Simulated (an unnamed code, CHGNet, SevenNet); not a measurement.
# Ladder of methods for the elastic constant C44 of rock-salt TiC

Reference value: 175 GPa (measured, temperature not stated, no zero-point or thermal correction; as tabulated in Jochym et al. (1999), arXiv:1301.6077).

Question: What do CHGNet 0.3.0, CHGNet-r²SCAN, SevenNet-0, LDA, PBE, PBEsol, r²SCAN, HSE06 give, and how far is each from the reference?

Answer: 
```
level (code)            value (GPa)  cell (Å³/atom)  difference (%)
----------------------  -----------  --------------  --------------
CHGNet 0.3.0 (CHGNet)          68.3           10.17             -61
CHGNet-r²SCAN (CHGNet)         86.3           10.16             -51
SevenNet-0 (SevenNet)           133           10.18             -24
LDA (unnamed code)                    177            9.67            +1.1
PBE (unnamed code)                    169           10.17            -3.4
PBEsol (unnamed code)                 172            9.89            -1.7
r²SCAN (unnamed code)                 190           10.13            +8.6
HSE06 (unnamed code)                  204            9.97           +16.6
```

The reference's temperature isn't stated, so close values are not ranked against it. Off by more than 25 % (a bound picked here): CHGNet 0.3.0 (-61 %), CHGNet-r²SCAN (-51 %).

The measured value isn't corrected to a static lattice, so vibrations enter the comparison. A static lattice is as a rule stiffer than a warm one, by over a tenth in soft solids.  HSE06: hybrids on metals are sensitive to the k mesh. Each level is taken at its own relaxed cell. Cutoffs and k meshes differ between the levels. The unnamed code's density-functional and Hartree–Fock values are scalar-relativistic unless marked +SOC, with PAW data made under PBE.

Machine-learned potentials (CHGNet 0.3.0, CHGNet-r²SCAN, SevenNet-0) are trained on DFT data, which may include these solids.

Differences are worked out from the printed values.

The unnamed code is an electronic-structure program.
